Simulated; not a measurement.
# NaO+ (singlet): wave-function methods side by side, cc-pVDZ, part 2 of 2

Gaussian basis; cc-pVDZ, core rule «outside noble gas», up to 6 orbitals frozen. The steps go on from the part before.

## (8) CCSDT(Q) on UHF

File in.yaml:

```yaml
crystal:
  periodic: [false, false, false]
  atoms:
    - {symbol: O, position_ang: [0.000000, 0.000000, 0.000000]}
    - {symbol: Na, position_ang: [0.000000, 0.000000, 2.517400]}
basis:
  gaussian: {orbitals: cc-pVDZ}
total_charge: 1
magnetization: {spin_polarized: true, initial_magnetization: 0}
correlation: {method: ccsdt_q, electrons: outside_noble_gas}
```

On the command line:

```
dft run in.yaml --threads 1 --pin off --events-out ev --progress --plain --max-ram 2393MiB
```

Output:

```text
Functional definition: HF
  name "HF"
  cite "Fock, Z. Phys. 61, 126 (1930) doi:10.1007/BF01340294"
  parent pbe
  exchange = exact_x
  correlation = 0
534 factors; integrals over basis functions are off by at most 1.4e-7 eV
mean field evaluation 1: about -6429.9938 eV, gradient 1.9e1 eV
mean field evaluation 2: about -6430.0537 eV, gradient 1.8e1 eV
mean field evaluation 4: about -6431.3358 eV, gradient 2.5e-1 eV
mean field evaluation 8: about -6431.3500 eV, gradient 3.9e-5 eV
mean field evaluation 16: about -6431.7330 eV, gradient 2.4e0 eV
mean field evaluation 32: about -6433.6466 eV, gradient 8.1e-1 eV
mean field evaluation 64: about -6429.9788 eV, gradient 2.4e1 eV
mean field evaluation 96: about -6431.3499 eV, gradient 1.2e-1 eV
mean field evaluation 128: about -6433.7262 eV, gradient 1.2e0 eV
mean field evaluation 160: about -6429.4710 eV, gradient 1.8e1 eV
mean field evaluation 192: about -6433.4850 eV, gradient 1.0e-2 eV
mean field evaluation 224: about -6433.7871 eV, gradient 1.7e-2 eV
mean field evaluation 256: about -6431.3500 eV, gradient 2.0e-4 eV
mean field evaluation 288: about -6433.7870 eV, gradient 9.3e-2 eV
mean field evaluation 320: about -6430.7890 eV, gradient 5.4e-3 eV
mean field evaluation 352: about -6433.4850 eV, gradient 7.8e-4 eV
mean field evaluation 384: about -6433.4718 eV, gradient 2.6e-1 eV
mean field -6433.78715081 eV, -236.4373168146 hartree, gradient 7.9e-6 eV, S^2 1.005237; 14 other end points of the search recorded, 0 dependent functions left out
determinant -6433.78715081 eV, -236.4373168146 hartree, with singles and doubles -6437.37056731 eV, -236.5690049420 hartree
determinant -6433.48499644 eV, -236.4262128463 hartree, with singles and doubles -6437.05327212 eV, -236.5573445589 hartree
determinant -6431.35004823 eV, -236.3477549468 hartree, with singles and doubles -6435.54015365 eV, -236.5017384810 hartree
determinant -6430.78902954 eV, -236.3271378901 hartree, with singles and doubles -6435.09637862 eV, -236.4854300492 hartree
determinant -6433.78715081 eV, -236.4373168146 hartree, with singles and doubles -6437.40574124 eV, -236.5702975602 hartree
determinant -6433.48499644 eV, -236.4262128463 hartree, with singles and doubles -6437.08364475 eV, -236.5584607326 hartree
6 core orbitals not correlated: weight in the atoms' cores, before any rotation towards them, 1.000 or more for the frozen orbitals, at most 0.000 for the correlated occupied ones
reference -6433.78715081 eV, -236.4373168146 hartree; 3, 3 occupied and 23, 23 virtual orbitals, 534 factors
second order -2.77879087 eV of doubles, -0.00000000 eV of singles
cycle   1  -3.14040820 eV  change   -3.6e-1 eV  update   3.9e-2
cycle   2  -3.27431616 eV  change   -1.3e-1 eV  update   2.6e-2
cycle   3  -3.32756487 eV  change   -5.3e-2 eV  update   2.4e-2
cycle   4  -3.37826377 eV  change   -5.1e-2 eV  update   2.3e-2
cycle   5  -3.47209279 eV  change   -9.4e-2 eV  update   2.3e-2
cycle   6  -3.88609159 eV  change   -4.1e-1 eV  update   2.2e-2
cycle   7  -4.27158412 eV  change   -3.9e-1 eV  update   1.5e-2
cycle   8  -4.12966158 eV  change    1.4e-1 eV  update   6.8e-3
cycle   9  -4.32204733 eV  change   -1.9e-1 eV  update   7.2e-3
cycle  10  -4.26636919 eV  change    5.6e-2 eV  update   2.3e-3
cycle  11  -4.29073971 eV  change   -2.4e-2 eV  update   1.2e-3
cycle  12  -4.29086880 eV  change   -1.3e-4 eV  update   6.2e-4
cycle  13  -4.28088558 eV  change    1.0e-2 eV  update   4.3e-4
cycle  14  -4.28750110 eV  change   -6.6e-3 eV  update   3.8e-4
cycle  15  -4.28607569 eV  change    1.4e-3 eV  update   1.4e-4
cycle  16  -4.28621765 eV  change   -1.4e-4 eV  update   8.2e-5
cycle  17  -4.28620425 eV  change    1.3e-5 eV  update   6.7e-5
cycle  18  -4.28620222 eV  change    2.0e-6 eV  update   2.5e-5
cycle  19  -4.28619328 eV  change    8.9e-6 eV  update   3.7e-6
cycle  20  -4.28619500 eV  change   -1.7e-6 eV  update   2.4e-6
cycle  21  -4.28619148 eV  change    3.5e-6 eV  update   3.0e-6
cycle  22  -4.28619374 eV  change   -2.3e-6 eV  update   9.6e-7
cycle  23  -4.28619369 eV  change    5.2e-8 eV  update   3.1e-7
perturbative correction -0.02970383 eV, -0.0010915956 hartree
WARN: the results are in doubt because among natural orbitals full CI differs from the method by +2.326 eV
Total energy: -6438.10304833 eV, -236.5959231230 hartree
In doubt: among natural orbitals full CI differs from the method by +2.326 eV
```

It took 5.5 s on 1 thread of Arm Neoverse V1, shared host.

From the report: ⟨S²⟩ of the determinant 1.005 (pure singlet: 0.00); correlation -4.3159 eV; T1 0.008; largest double amplitude 0.64. The determinant is far from a pure spin state, so its energy mixes those of several spin states (harmless only where they are near-degenerate, as at dissociation). The program marks this result as in doubt; its last lines say why.

## (9) CISDTQ

in.yaml, as its differences from that of step 8:

```diff
@@ -8,3 +8,2 @@
 total_charge: 1
-magnetization: {spin_polarized: true, initial_magnetization: 0}
-correlation: {method: ccsdt_q, electrons: outside_noble_gas}
+correlation: {active_space: {ras: {orbitals: [3, 0, 23], electrons: 6, max_holes: 4, max_particles: 4}, fixed_orbitals: true}}
```

Launched as before.

Output:

```text
Functional definition: HF
  name "HF"
  cite "Fock, Z. Phys. 61, 126 (1930) doi:10.1007/BF01340294"
  parent pbe
  exchange = exact_x
  correlation = 0
295 factors; integrals over basis functions are off by at most 6.0e-4 eV
mean field evaluation 1: about -6430.0065 eV, gradient 2.6e1 eV
mean field evaluation 2: about -6430.0081 eV, gradient 2.6e1 eV
mean field evaluation 4: about -6431.3497 eV, gradient 3.2e-1 eV
mean field evaluation 8: about -6431.3500 eV, gradient 8.3e-5 eV
mean field evaluation 16: about -6431.3500 eV, gradient 1.4e-4 eV
mean field evaluation 32: about -6430.8371 eV, gradient 5.2e-1 eV
mean field evaluation 64: about -6430.7890 eV, gradient 1.7e-3 eV
mean field -6431.35000240 eV, -236.3477532624 hartree, gradient 9.4e-7 eV, S^2 0.000000; 9 other end points of the search recorded, 0 dependent functions left out
reference -6431.35000240 eV, -236.3477532624 hartree; 9, 9 occupied and 23, 23 virtual orbitals, 295 factors
state -6435.91615740 eV, -236.5155563639 hartree
Total energy: -6435.91615740 eV, -236.5155563639 hartree
```

Wall time 2.4 s (1 thread of Arm Neoverse V1, shared host).

From the report: 234,533 determinants.

## (10) CCSDTQ on RHF

in.yaml, as its differences from that of step 9:

```diff
@@ -8,2 +8,3 @@
 total_charge: 1
-correlation: {active_space: {ras: {orbitals: [3, 0, 23], electrons: 6, max_holes: 4, max_particles: 4}, fixed_orbitals: true}}
+magnetization: {spin_polarized: false}
+correlation: {method: ccsdtq, electrons: outside_noble_gas}
```

Same command.

Output:

```text
Functional definition: HF
  name "HF"
  cite "Fock, Z. Phys. 61, 126 (1930) doi:10.1007/BF01340294"
  parent pbe
  exchange = exact_x
  correlation = 0
534 factors; integrals over basis functions are off by at most 1.4e-7 eV
mean field evaluation 1: about -6430.0065 eV, gradient 2.6e1 eV
mean field evaluation 2: about -6430.0081 eV, gradient 2.6e1 eV
mean field evaluation 4: about -6431.3499 eV, gradient 3.2e-1 eV
mean field evaluation 8: about -6431.3500 eV, gradient 8.3e-5 eV
mean field evaluation 16: about -6428.0437 eV, gradient 3.0e1 eV
mean field evaluation 32: about -6430.8372 eV, gradient 5.0e-1 eV
mean field evaluation 64: about -6431.3493 eV, gradient 5.0e-1 eV
mean field evaluation 96: about -6431.3500 eV, gradient 1.9e-3 eV
mean field -6431.35004823 eV, -236.3477549468 hartree, gradient 9.4e-7 eV, S^2 0.000000; 9 other end points of the search recorded, 0 dependent functions left out; unrestricted orbitals would lower it
mean field evaluation 128: about -6433.7867 eV, gradient 1.3e-1 eV
determinant -6431.35004823 eV, -236.3477549468 hartree, with singles and doubles -6435.54068949 eV, -236.5017581724 hartree
determinant -6430.78902954 eV, -236.3271378901 hartree, with singles and doubles -6435.09736086 eV, -236.4854661461 hartree
determinant -6431.35004823 eV, -236.3477549468 hartree, with singles and doubles -6435.55283228 eV, -236.5022044120 hartree
determinant -6430.78902954 eV, -236.3271378901 hartree, with singles and doubles -6435.11164899 eV, -236.4859912250 hartree
unrestricted determinant -6433.78715081 eV, -236.4373168146 hartree, S^2 1.0052
6 core orbitals not correlated: weight in the atoms' cores, before any rotation towards them, 1.000 or more for the frozen orbitals, at most 0.000 for the correlated occupied ones
reference -6431.35004823 eV, -236.3477549468 hartree; 3, 3 occupied and 23, 23 virtual orbitals, 534 factors
second order -3.29051834 eV of doubles, -0.00000000 eV of singles
cycle   1  -3.73364612 eV  change   -4.4e-1 eV  update   5.0e-2
cycle   2  -3.97024951 eV  change   -2.4e-1 eV  update   3.3e-2
cycle   3  -4.06286988 eV  change   -9.3e-2 eV  update   2.7e-2
cycle   4  -4.14236572 eV  change   -7.9e-2 eV  update   2.4e-2
cycle   5  -4.29314371 eV  change   -1.5e-1 eV  update   2.0e-2
cycle   6  -4.48459146 eV  change   -1.9e-1 eV  update   1.5e-2
cycle   7  -4.46927245 eV  change    1.5e-2 eV  update   1.1e-2
cycle   8  -4.47922047 eV  change   -9.9e-3 eV  update   6.8e-3
cycle   9  -4.48542105 eV  change   -6.2e-3 eV  update   5.2e-3
cycle  10  -4.47209186 eV  change    1.3e-2 eV  update   5.2e-3
cycle  11  -4.48041829 eV  change   -8.3e-3 eV  update   1.1e-2
cycle  12  -4.50680830 eV  change   -2.6e-2 eV  update   6.9e-3
cycle  13  -4.54393999 eV  change   -3.7e-2 eV  update   4.1e-2
cycle  14  -4.62226416 eV  change   -7.8e-2 eV  update   1.3e-1
cycle  15  -4.59640371 eV  change    2.6e-2 eV  update   7.6e-2
cycle  16  -4.58600105 eV  change    1.0e-2 eV  update   4.0e-2
cycle  17  -4.58323393 eV  change    2.8e-3 eV  update   5.7e-3
cycle  18  -4.58057536 eV  change    2.7e-3 eV  update   1.5e-2
cycle  19  -4.57934411 eV  change    1.2e-3 eV  update   7.6e-3
cycle  20  -4.57887996 eV  change    4.6e-4 eV  update   8.7e-3
cycle   1  -4.57911386 eV  update   1.2e-2
cycle   2  -4.57911792 eV  change   -4.1e-6 eV  update   1.7e-2
cycle   3  -4.57912668 eV  change   -8.8e-6 eV  update   1.0e-2
cycle   4  -4.57913584 eV  change   -9.2e-6 eV  update   4.2e-3
cycle   5  -4.57914273 eV  change   -6.9e-6 eV  update   2.3e-3
cycle   6  -4.57914526 eV  change   -2.5e-6 eV  update   1.3e-4
cycle   7  -4.57914968 eV  change   -4.4e-6 eV  update   3.7e-5
cycle   8  -4.57915272 eV  change   -3.0e-6 eV  update   1.8e-4
cycle   9  -4.57915895 eV  change   -6.2e-6 eV  update   3.2e-4
cycle  10  -4.57916637 eV  change   -7.4e-6 eV  update   8.7e-4
cycle  11  -4.57917810 eV  change   -1.2e-5 eV  update   7.8e-4
cycle  12  -4.57918451 eV  change   -6.4e-6 eV  update   9.8e-4
cycle  13  -4.57918158 eV  change    2.9e-6 eV  update   8.2e-4
cycle  14  -4.57917685 eV  change    4.7e-6 eV  update   2.2e-3
cycle  15  -4.57916819 eV  change    8.7e-6 eV  update   1.3e-3
cycle  16  -4.57915493 eV  change    1.3e-5 eV  update   1.4e-4
cycle  17  -4.57912291 eV  change    3.2e-5 eV  update   3.4e-4
cycle  18  -4.57910060 eV  change    2.2e-5 eV  update   5.7e-4
cycle  19  -4.57908058 eV  change    2.0e-5 eV  update   3.7e-4
cycle  20  -4.57907137 eV  change    9.2e-6 eV  update   8.0e-4
cycle  21  -4.57905748 eV  change    1.4e-5 eV  update   6.2e-4
cycle  22  -4.57905504 eV  change    2.4e-6 eV  update   4.6e-4
cycle  23  -4.57905132 eV  change    3.7e-6 eV  update   8.7e-5
cycle  24  -4.57904725 eV  change    4.1e-6 eV  update   1.5e-4
cycle  25  -4.57904371 eV  change    3.5e-6 eV  update   2.9e-4
cycle  26  -4.57904102 eV  change    2.7e-6 eV  update   2.2e-4
cycle  27  -4.57904132 eV  change   -3.0e-7 eV  update   9.6e-5
cycle  28  -4.57904183 eV  change   -5.2e-7 eV  update   3.7e-5
cycle  29  -4.57904233 eV  change   -4.9e-7 eV  update   3.2e-5
cycle  30  -4.57904245 eV  change   -1.2e-7 eV  update   3.9e-5
cycle  31  -4.57904243 eV  change    2.2e-8 eV  update   1.9e-5
cycle  32  -4.57904248 eV  change   -5.0e-8 eV  update   8.7e-6
cycle  33  -4.57904256 eV  change   -7.7e-8 eV  update   3.9e-6
cycle  34  -4.57904262 eV  change   -6.6e-8 eV  update   6.9e-6
cycle  35  -4.57904283 eV  change   -2.0e-7 eV  update   1.1e-5
cycle  36  -4.57904296 eV  change   -1.3e-7 eV  update   5.2e-6
cycle  37  -4.57904308 eV  change   -1.2e-7 eV  update   6.8e-6
cycle  38  -4.57904319 eV  change   -1.1e-7 eV  update   2.9e-6
cycle  39  -4.57904322 eV  change   -2.8e-8 eV  update   4.9e-7
WARN: these amplitudes may be one of several solutions (largest doubles amplitude 0.92, level shift 0.00 eV)
Total energy: -6435.92909145 eV, -236.5160316814 hartree
```

It took 36 s on 1 thread of Arm Neoverse V1, shared host.

From the report: correlation -4.5790 eV; T1 0.006; largest double amplitude 0.92. The report flags that the cluster equations may have other roots.

## (11) Full CI

in.yaml, as its differences from that of step 10:

```diff
@@ -8,3 +8,2 @@
 total_charge: 1
-magnetization: {spin_polarized: false}
-correlation: {method: ccsdtq, electrons: outside_noble_gas}
+correlation: {method: fci, electrons: outside_noble_gas}
```

Launched as before.

Output:

```text
Functional definition: HF
  name "HF"
  cite "Fock, Z. Phys. 61, 126 (1930) doi:10.1007/BF01340294"
  parent pbe
  exchange = exact_x
  correlation = 0
534 factors; integrals over basis functions are off by at most 1.4e-7 eV
mean field evaluation 1: about -6430.0065 eV, gradient 2.6e1 eV
mean field evaluation 2: about -6430.0081 eV, gradient 2.6e1 eV
mean field evaluation 4: about -6431.3499 eV, gradient 3.2e-1 eV
mean field evaluation 8: about -6431.3500 eV, gradient 8.3e-5 eV
mean field evaluation 16: about -6431.3500 eV, gradient 1.4e-4 eV
mean field evaluation 32: about -6430.8372 eV, gradient 4.9e-1 eV
mean field evaluation 64: about -6430.7890 eV, gradient 1.7e-3 eV
mean field -6431.35004823 eV, -236.3477549468 hartree, gradient 9.4e-7 eV, S^2 0.000000; 9 other end points of the search recorded, 0 dependent functions left out; unrestricted orbitals would lower it
determinant -6431.35004823 eV, -236.3477549468 hartree, with singles and doubles -6435.54068949 eV, -236.5017581724 hartree
determinant -6430.78902954 eV, -236.3271378901 hartree, with singles and doubles -6435.09736164 eV, -236.4854661746 hartree
determinant -6431.35004823 eV, -236.3477549468 hartree, with singles and doubles -6435.55283228 eV, -236.5022044121 hartree
determinant -6430.78902954 eV, -236.3271378901 hartree, with singles and doubles -6435.11164799 eV, -236.4859911882 hartree
unrestricted determinant -6433.78715081 eV, -236.4373168146 hartree, S^2 1.0052
6 core orbitals not correlated: weight in the atoms' cores, before any rotation towards them, 1.000 or more for the frozen orbitals, at most 0.000 for the correlated occupied ones
reference -6431.35004823 eV, -236.3477549468 hartree; 3, 3 occupied and 23, 23 virtual orbitals, 534 factors
state -6435.92948862 eV, -236.5160462771 hartree
Total energy: -6435.92948862 eV, -236.5160462771 hartree
```

It took 12 s on 1 thread of Arm Neoverse V1, shared host.

From the report: 1,690,944 determinants, symmetry A1.

## (12) How many determinants matter

Natural occupations of the FCI state about the gap (report; correlated orbitals 1 to 10): 1.981, 1.975, 0.996, 0.991, 0.017, 0.008, 0.008, 0.008, 0.006, 0.004. The count of effectively unpaired electrons, Σ n²(2 − n)², is 2.01; a single determinant of this spin has 0.

## (13) The ladder

The yardstick is full CI for this spin, exact in this basis with these frozen cores. Rows without a time come out of other runs: HF, MP2 and CCSD of CCSD(T), CCSDT of CCSDT(Q). The times of RCCSD(T) include forces.

Differences are taken before rounding.

```csv
method,energy from the lowest RHF (meV),from FCI (meV),time
RHF,0.0,+4579.5,
RMP2,-3290.5,+1289.0,
CISD,-4001.4,+578.1,0.75 s
RCCSD,-4202.8,+376.7,
RCCSD(T),-4393.6,+185.8,0.84 s
BCCD(T),-4393.5,+186.0,0.72 s
RCCSDT,-4572.1,+7.4,
CISDTQ,-4566.2,+13.3,2.4 s
RCCSDT(Q),-4582.1,-2.6,2.3 s
RCCSDTQ,-4579.1,+0.4,36 s
FCI,-4579.5,0,12 s
```

Among the levels timed on like hardware and quicker than the yardstick, those that no quicker one beats, quickest first: BCCD(T) (0.72 s, +186.0 meV); RCCSD(T) (0.84 s, +185.8 meV); RCCSDT(Q) (2.3 s, -2.6 meV).

Left out of the table: UHF, UMP2, UCCSD, UCCSD(T), UCCSDT, UCCSDT(Q) (another determinant or state than the rows shown).

The program flags RCCSDT(Q), RCCSDTQ as in doubt (see the logs), so those rows may rest on another solution; read them beside their warnings.

## (14) Outcome

The summary covers parts 1 to 2.

| quantity | value |
| --- | --- |
| FCI from the RHF energy | -4.5795 eV |
| RMP2 from FCI | +1289.0 meV |
| RCCSD from FCI | +376.7 meV |
| RCCSD(T) from FCI | +185.8 meV |
| RCCSDT(Q) from FCI | -2.6 meV |
| levels within 1 kcal/mol (43 meV) | RCCSDT, CISDTQ, RCCSDT(Q), RCCSDTQ |
| T1 diagnostic | 0.006 |
| effectively unpaired electrons | 2.01 |

In words: RCCSD(T) lands +185.8 meV from the yardstick (4.1 % of the correlation energy). RCCSDT(Q) falls below full CI, which methods that aren't variational can do. The occupations show strong static correlation (2.0 unpaired electrons where one determinant has 0). These misses are within one basis, not against nature.

The restricted and unrestricted ladders end 2.17 eV apart at CCSDT(Q), so they describe two states, and rows of one don't measure the error of the other.

RCCSDT(Q) reaches 2.6 meV from the reference in 2.3 s, where FCI took 12 s; the quickest level in the cost chart, BCCD(T), takes 0.72 s and misses by 186.0 meV.
